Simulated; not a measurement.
# AlSF (singlet): one geometry, many settings

What do other methods and options give for AlSF (singlet) at this geometry, and how long do they take?

Computed with an electronic-structure code, Gaussian basis. Level: the settings change from run to run.

23 further runs of the same task are left out: 6 for a known fault of the program, 9 that didn't finish, 8 set aside as unsound or not needed.

**1. The geometry**

The geometry is a PBE0/def2-TZVP stationary point (not a proven minimum).

3 atoms, charge 0, spin multiplicity 1.

Atoms are counted from 1 here; the program's logs count them from 0.

Bond lengths: F1–Al2 1.631 Å, Al2–S3 1.996 Å. Angles: F1–Al2–S3 180.0°.

**2. MRCISD+Q(12,8)/6-31G**

The input, in.yaml:

```yaml
crystal:
  periodic: [false, false, false]
  atoms:
    - {symbol: F, position_ang: [0.000000, 0.000000, -1.752567]}
    - {symbol: Al, position_ang: [0.000000, 0.000000, -0.121767]}
    - {symbol: S, position_ang: [0.000000, 0.000000, 1.874333]}
basis:
  gaussian: {orbitals: 6-31G}
correlation: {method: fic_mrcisd_q, electrons: outside_noble_gas, active_space: {window: {electrons: 12, orbitals: 8}}}
```

Started as:

```sh
$ dft run in.yaml --threads 1 --pin off --events-out ev --progress --plain --max-ram 2393MiB
```

Output, cut to the lines that bear on the results:

```text
Functional definition: HF
  name "HF"
  cite "Fock, Z. Phys. 61, 126 (1930) doi:10.1007/BF01340294"
  parent pbe
[...]
358 factors; integrals over basis functions are off by at most 1.2e-4 eV
[...]
mean field -20105.56732558 eV, -738.8659711719 hartree, gradient 1.1e-6 eV, S^2 0.000000; 0 other end points of the search recorded, 0 dependent functions left out
reference -20105.56732558 eV, -738.8659711719 hartree; 19, 19 occupied and 16, 16 virtual orbitals, 358 factors
state -20106.50163806 eV, -738.9003065226 hartree
contracted CI cycle   1: correlation 0.00000000 eV, 0.0000000000 hartree, residual 2.19e1 eV
contracted CI cycle   2: correlation -4.48790945 eV, -0.1649276301 hartree, residual 3.50e0 eV
contracted CI cycle   3: correlation -4.67039560 eV, -0.1716338725 hartree, residual 1.09e0 eV
contracted CI cycle   4: correlation -4.68729918 eV, -0.1722550675 hartree, residual 3.02e-1 eV
contracted CI cycle   5: correlation -4.68867101 eV, -0.1723054814 hartree, residual 8.41e-2 eV
contracted CI cycle   6: correlation -4.68877124 eV, -0.1723091650 hartree, residual 2.79e-2 eV
contracted CI cycle   7: correlation -4.68878202 eV, -0.1723095611 hartree, residual 9.21e-3 eV
contracted CI cycle   8: correlation -4.68878321 eV, -0.1723096049 hartree, residual 2.96e-3 eV
contracted CI cycle   9: correlation -4.68878335 eV, -0.1723096101 hartree, residual 1.14e-3 eV
contracted CI cycle  10: correlation -4.68878338 eV, -0.1723096109 hartree, residual 4.27e-4 eV
state -20106.50163806 eV, -738.9003065226 hartree; corrected -20111.50873566 eV, -739.0843139652 hartree
Total energy: -20111.50873566 eV, -739.0843139652 hartree
```

It took 3.8 s on 1 thread of Arm Neoverse V1, shared host.

From the report: 250 determinants; active occupations 2.00, 2.00, 2.00, 2.00, 1.97, 1.96, 0.04, 0.04.

**3. HF/6-31G***

The input, in.yaml:

```yaml
crystal:
  periodic: [false, false, false]
  atoms:
    - {symbol: F, position_ang: [0.000000, 0.000000, -1.752567]}
    - {symbol: Al, position_ang: [0.000000, 0.000000, -0.121767]}
    - {symbol: S, position_ang: [0.000000, 0.000000, 1.874333]}
basis:
  gaussian: {orbitals: "6-31G*"}
magnetization: {spin_polarized: false}
hamiltonian: {xc: hf}
output: {orbitals: {seedname: orbitals}}
```

Launched as before.

Output:

```text
Functional definition: HF
  name "HF"
  cite "Fock, Z. Phys. 61, 126 (1930) doi:10.1007/BF01340294"
  parent pbe
  exchange = exact_x
  correlation = 0
456 factors; integrals over basis functions are off by at most 8.5e-4 eV
mean field evaluation 1: about -20105.5573 eV, gradient 3.1e1 eV
mean field evaluation 2: about -20105.5803 eV, gradient 3.1e1 eV
mean field evaluation 4: about -20107.7586 eV, gradient 1.3e0 eV
mean field evaluation 8: about -20107.7819 eV, gradient 8.4e-2 eV
mean field -20107.78198134 eV, -738.9473582700 hartree, gradient 1.5e-5 eV, S^2 0.000000; 0 other end points of the search recorded, 0 dependent functions left out
reference -20107.78198134 eV, -738.9473582700 hartree; 19, 19 occupied and 34, 34 virtual orbitals, 456 factors
Total energy: -20107.78198134 eV, -738.9473582700 hartree
```

It took 0.33 s on 1 thread of Arm Neoverse V1, shared host.

**4. CASSCF(2,4)/cc-pVDZ**

The input, in.yaml:

```yaml
crystal:
  periodic: [false, false, false]
  atoms:
    - {symbol: F, position_ang: [0.000000, 0.000000, -1.752567]}
    - {symbol: Al, position_ang: [0.000000, 0.000000, -0.121767]}
    - {symbol: S, position_ang: [0.000000, 0.000000, 1.874333]}
basis:
  gaussian: {orbitals: cc-pVDZ}
hamiltonian: {pseudopotentials: {relativity: scalar}}
correlation: {active_space: {window: {electrons: 2, orbitals: 4}, states: [{multiplicity: 1, weights: [0.5, 0.5, 1]}], root: 2}}
accuracy: high
```

Same command.

Output:

```text
Functional definition: HF
  name "HF"
  cite "Fock, Z. Phys. 61, 126 (1930) doi:10.1007/BF01340294"
  parent pbe
  exchange = exact_x
  correlation = 0
971 factors; integrals over basis functions are off by at most 3.2e-9 eV
mean field evaluation 1: about -20145.2851 eV, gradient 3.0e1 eV
mean field evaluation 2: about -20145.4374 eV, gradient 3.1e1 eV
mean field evaluation 4: about -20147.6842 eV, gradient 1.4e0 eV
mean field evaluation 8: about -20147.7339 eV, gradient 3.3e-1 eV
mean field evaluation 16: about -20147.7356 eV, gradient 2.6e-6 eV
mean field -20147.73558940 eV, -740.4156262849 hartree, gradient 8.6e-8 eV, S^2 0.000000; 0 other end points of the search recorded, 0 dependent functions left out
reference -20147.73558940 eV, -740.4156262849 hartree; 19, 19 occupied and 31, 31 virtual orbitals, 971 factors
state -20147.63164244 eV, -740.4118063043 hartree
state -20144.66220978 eV, -740.3026816668 hartree
state -20142.99740576 eV, -740.2415012478 hartree
Total energy: -20142.99740576 eV, -740.2415012478 hartree
Relativity: scalar
```

Wall time 3.5 s (1 thread of Arm Neoverse V1, shared host).

From the report: 16 determinants; active occupations (of the averaged states) 1.22, 0.50, 0.25, 0.03.

**5. MP2 on RHF/def2-SVP**

The input, in.yaml:

```yaml
crystal:
  periodic: [false, false, false]
  atoms:
    - {symbol: F, position_ang: [0.000000, 0.000000, -1.752567]}
    - {symbol: Al, position_ang: [0.000000, 0.000000, -0.121767]}
    - {symbol: S, position_ang: [0.000000, 0.000000, 1.874333]}
basis:
  gaussian: {orbitals: def2-SVP}
magnetization: {spin_polarized: false}
correlation: {method: mp2, electrons: outside_noble_gas}
```

Launched as before.

Output:

```text
Functional definition: HF
  name "HF"
  cite "Fock, Z. Phys. 61, 126 (1930) doi:10.1007/BF01340294"
  parent pbe
  exchange = exact_x
  correlation = 0
444 factors; integrals over basis functions are off by at most 7.9e-4 eV
mean field evaluation 1: about -20098.6089 eV, gradient 3.0e1 eV
mean field evaluation 2: about -20098.6253 eV, gradient 3.1e1 eV
mean field evaluation 4: about -20100.8124 eV, gradient 1.3e0 eV
mean field evaluation 8: about -20100.8389 eV, gradient 8.6e-2 eV
mean field -20100.83903701 eV, -738.6922097720 hartree, gradient 9.0e-6 eV, S^2 0.000000; 0 other end points of the search recorded, 0 dependent functions left out
11 core orbitals not correlated: weight in the atoms' cores, before any rotation towards them, 1.000 or more for the frozen orbitals, at most 0.000 for the correlated occupied ones
reference -20100.83903701 eV, -738.6922097720 hartree; 8, 8 occupied and 31, 31 virtual orbitals, 444 factors
second order -9.88134711 eV of doubles, -0.00000000 eV of singles
Total energy: -20110.72038412 eV, -739.0553425805 hartree
```

Wall time 0.3 s (1 thread of Arm Neoverse V1, shared host).

**6. CCSD(T) on UHF/cc-pVDZ**

Changes to in.yaml since step 5:

```diff
@@ -7,4 +7,5 @@
 basis:
-  gaussian: {orbitals: def2-SVP}
-magnetization: {spin_polarized: false}
-correlation: {method: mp2, electrons: outside_noble_gas}
+  gaussian: {orbitals: cc-pVDZ}
+magnetization: {spin_polarized: true, initial_magnetization: 0}
+correlation: {method: ccsd_t, electrons: outside_noble_gas, diis_vectors: 4}
+accuracy: high
```

The command is unchanged.

Output, cut to the lines that bear on the results:

```text
Functional definition: HF
  name "HF"
  cite "Fock, Z. Phys. 61, 126 (1930) doi:10.1007/BF01340294"
  parent pbe
[...]
971 factors; integrals over basis functions are off by at most 3.2e-9 eV
[...]
mean field -20108.66775092 eV, -738.9799097019 hartree, gradient 3.0e-8 eV, S^2 0.000000; 1 other end points of the search recorded, 0 dependent functions left out
determinant -20108.66775092 eV, -738.9799097019 hartree, with singles and doubles -20119.05463423 eV, -739.3616206230 hartree
determinant -20105.97652188 eV, -738.8810088586 hartree, with singles and doubles -20115.77493806 eV, -739.2410940116 hartree
11 core orbitals not correlated: weight in the atoms' cores, before any rotation towards them, 1.000 or more for the frozen orbitals, at most 0.000 for the correlated occupied ones
reference -20108.66775092 eV, -738.9799097019 hartree; 8, 8 occupied and 31, 31 virtual orbitals, 971 factors
second order -10.00831197 eV of doubles, -0.00000000 eV of singles
cycle   1  -10.38680906 eV  change    7.4e-5 eV  update   3.8e-4
[...]
cycle  15  -10.38669075 eV  change   2.3e-10 eV  update   1.9e-9
perturbative correction -0.28467169 eV, -0.0104614917 hartree
Total energy: -20119.33911336 eV, -739.3720750383 hartree
```

Wall time 4.3 s (1 thread of Arm Neoverse V1, shared host).

From the report: ⟨S²⟩ of the determinant 0.000 (pure singlet: 0.00); correlation -10.6714 eV; T1 0.018; largest double amplitude 0.05.

**7. BCCD on RHF/cc-pVDZ**

Changes to in.yaml since step 6:

```diff
@@ -8,4 +8,5 @@
   gaussian: {orbitals: cc-pVDZ}
-magnetization: {spin_polarized: true, initial_magnetization: 0}
-correlation: {method: ccsd_t, electrons: outside_noble_gas, diis_vectors: 4}
+magnetization: {spin_polarized: false}
+correlation: {method: bccd, electrons: all}
 accuracy: high
+scf: {lower_state_search: full}
```

Same command.

Output, cut to the lines that bear on the results:

```text
Functional definition: HF
  name "HF"
  cite "Fock, Z. Phys. 61, 126 (1930) doi:10.1007/BF01340294"
  parent pbe
[...]
971 factors; integrals over basis functions are off by at most 3.2e-9 eV
[...]
mean field -20108.66775092 eV, -738.9799097019 hartree, gradient 8.4e-8 eV, S^2 0.000000; 0 other end points of the search recorded, 0 dependent functions left out
reference -20108.66775092 eV, -738.9799097019 hartree; 19, 19 occupied and 31, 31 virtual orbitals, 971 factors
second order -10.39610297 eV of doubles, -0.00000000 eV of singles
cycle   1  -10.42418508 eV  change   -2.8e-2 eV  update   9.3e-2
[...]
cycle  21  -10.70557675 eV  change   -1.0e-9 eV  update   1.4e-9
Total energy: -20119.37332768 eV, -739.3733323912 hartree
```

Wall time 3.9 s (1 thread of Arm Neoverse V1, shared host).

From the report: correlation -10.7056 eV; largest double amplitude 0.05.

**8. HF/6-31G**

The input, in.yaml:

```yaml
crystal:
  periodic: [false, false, false]
  atoms:
    - {symbol: F, position_ang: [0.000000, 0.000000, -1.752567]}
    - {symbol: Al, position_ang: [0.000000, 0.000000, -0.121767]}
    - {symbol: S, position_ang: [0.000000, 0.000000, 1.874333]}
basis:
  gaussian: {orbitals: 6-31G, point_charges: [{charge: -1.00, position_ang: [3.998, 0.918, -0.299]}]}
magnetization: {spin_polarized: true, initial_magnetization: 0}
hamiltonian: {xc: hf}
output: {forces: true, orbitals: {seedname: orbitals}}
```

Same command.

Output, cut to the lines that bear on the results:

```text
Functional definition: HF
  name "HF"
  cite "Fock, Z. Phys. 61, 126 (1930) doi:10.1007/BF01340294"
  parent pbe
[...]
358 factors; integrals over basis functions are off by at most 1.2e-4 eV
[...]
mean field -20106.05330477 eV, -738.8838305780 hartree, gradient 5.2e-5 eV, S^2 0.000000; 0 other end points of the search recorded, 0 dependent functions left out
[...]
reference -20106.05330477 eV, -738.8838305780 hartree; 19, 19 occupied and 16, 16 virtual orbitals, 358 factors
Total energy: -20106.05330477 eV, -738.8838305780 hartree
Atom 0 at     0.000000     0.000000    -1.752567 Å, force    -0.345761    -0.079392    -1.568993 eV/Å
Atom 1 at     0.000000     0.000000    -0.121767 Å, force     1.177818     0.270445    -0.445638 eV/Å
Atom 2 at     0.000000     0.000000     1.874333 Å, force    -0.484532    -0.111256     2.100102 eV/Å
Dipole moment:     0.174929     0.040166    -0.700759 e Å
```

Run time: 0.42 s. Hardware: 1 thread of Arm Neoverse V1, shared host.

From the report: ⟨S²⟩ of the determinant 0.000 (pure singlet: 0.00).

**9. CASSCF(10,6)/cc-pVDZ**

The input, in.yaml:

```yaml
crystal:
  periodic: [false, false, false]
  atoms:
    - {symbol: F, position_ang: [0.000000, 0.000000, -1.752567]}
    - {symbol: Al, position_ang: [0.000000, 0.000000, -0.121767]}
    - {symbol: S, position_ang: [0.000000, 0.000000, 1.874333]}
basis:
  gaussian: {orbitals: cc-pVDZ}
correlation: {active_space: {window: {electrons: 10, orbitals: 6}, states: [{multiplicity: 1, weights: [0.5, 0.5, 1]}, {multiplicity: 3, weights: [1]}]}}
scf: {lower_state_search: full}
```

The command is unchanged.

Output, cut to the lines that bear on the results:

```text
Functional definition: HF
  name "HF"
  cite "Fock, Z. Phys. 61, 126 (1930) doi:10.1007/BF01340294"
  parent pbe
[...]
897 factors; integrals over basis functions are off by at most 1.4e-7 eV
[...]
mean field -20108.66775082 eV, -738.9799096981 hartree, gradient 2.4e-6 eV, S^2 0.000000; 0 other end points of the search recorded, 0 dependent functions left out
reference -20108.66775082 eV, -738.9799096981 hartree; 19, 19 occupied and 31, 31 virtual orbitals, 897 factors
state -20108.39454032 eV, -738.9698693976 hartree
state -20105.57432270 eV, -738.8662283114 hartree
state -20105.56735645 eV, -738.8659723066 hartree
state -20105.99037744 eV, -738.8815180413 hartree
an earlier search ended where averaged states of different weights were degenerate, so these states were given the mean of their weights and the orbitals were optimised with it; in the result, neighbours among these states lie up to 7.0e-3 eV apart
Total energy: -20106.18130232 eV, -738.8885344012 hartree
```

It took 7 s on 1 thread of Arm Neoverse V1, shared host.

From the report: 36 determinants; active occupations (of the averaged states) 2.00, 2.00, 1.98, 1.75, 1.42, 0.85.

**10. CCSD on RHF/cc-pVDZ**

The input, in.yaml:

```yaml
crystal:
  periodic: [false, false, false]
  atoms:
    - {symbol: F, position_ang: [0.000000, 0.000000, -1.752567]}
    - {symbol: Al, position_ang: [0.000000, 0.000000, -0.121767]}
    - {symbol: S, position_ang: [0.000000, 0.000000, 1.874333]}
basis:
  gaussian: {orbitals: cc-pVDZ}
magnetization: {spin_polarized: false}
correlation: {method: ccsd, electrons: outside_noble_gas}
```

Same command.

Output, cut to the lines that bear on the results:

```text
Functional definition: HF
  name "HF"
  cite "Fock, Z. Phys. 61, 126 (1930) doi:10.1007/BF01340294"
  parent pbe
[...]
501 factors; integrals over basis functions are off by at most 6.7e-4 eV
[...]
mean field -20108.66755785 eV, -738.9799026067 hartree, gradient 2.3e-6 eV, S^2 0.000000; 0 other end points of the search recorded, 0 dependent functions left out
11 core orbitals not correlated: weight in the atoms' cores, before any rotation towards them, 1.000 or more for the frozen orbitals, at most 0.000 for the correlated occupied ones
reference -20108.66755785 eV, -738.9799026067 hartree; 8, 8 occupied and 31, 31 virtual orbitals, 501 factors
second order -10.00828234 eV of doubles, -0.00000000 eV of singles
cycle   1  -10.07818435 eV  change   -7.0e-2 eV  update   9.3e-2
[...]
cycle   9  -10.38667320 eV  change   -1.0e-5 eV  update   9.9e-6
Total energy: -20119.05423105 eV, -739.3616058065 hartree
```

It took 0.6 s on 1 thread of Arm Neoverse V1, shared host.

From the report: correlation -10.3867 eV; T1 0.018; largest double amplitude 0.05.

**11. All runs side by side**

Where basis and cores are those of an earlier RCCSDT(Q)/cc-pVDZ run (-20119.3956 eV), and the state is the same kind, the miss against it is given.

```
                                                             level         correlated  functions  energy (eV)  from RCCSDT(Q) (meV)    time
                                              MRCISD+Q(12,8)/6-31G  outside noble gas         35  -20111.5087                         3.8 s
                                                         HF/6-31G*                            53  -20107.7820                        0.33 s
CASSCF(2,4)/cc-pVDZ (excited root 2 of an average, relativity set)                            50  -20142.9974                         3.5 s
                                               MP2 on RHF/def2-SVP  outside noble gas         50  -20110.7204                         0.3 s
                                            CCSD(T) on UHF/cc-pVDZ  outside noble gas         50  -20119.3391                  56.5   4.3 s
                                               BCCD on RHF/cc-pVDZ                all         50  -20119.3733                         3.9 s
                                  HF/6-31G (beside a point charge)                            35  -20106.0533                        0.42 s
                     CASSCF(10,6)/cc-pVDZ (mean of several states)                            50  -20106.1813                           7 s
                                               CCSD on RHF/cc-pVDZ  outside noble gas         50  -20119.0542                 341.4   0.6 s
```

**12. Outcome**

| quantity | value |
| --- | --- |
| runs | 9 |
| quickest | MP2 on RHF/def2-SVP, 0.3 s |
| slowest | CASSCF(10,6)/cc-pVDZ (mean of several states), 7 s |

**Reading.** Total energies in different bases, with other cores or another treatment of relativity can't be set against each other. CASSCF(10,6)/cc-pVDZ (mean of several states) took 23 times as long as MP2 on RHF/def2-SVP; the jobs differ in more than the method. Among the correlated runs with a miss given, it spans +57 to +341 meV.
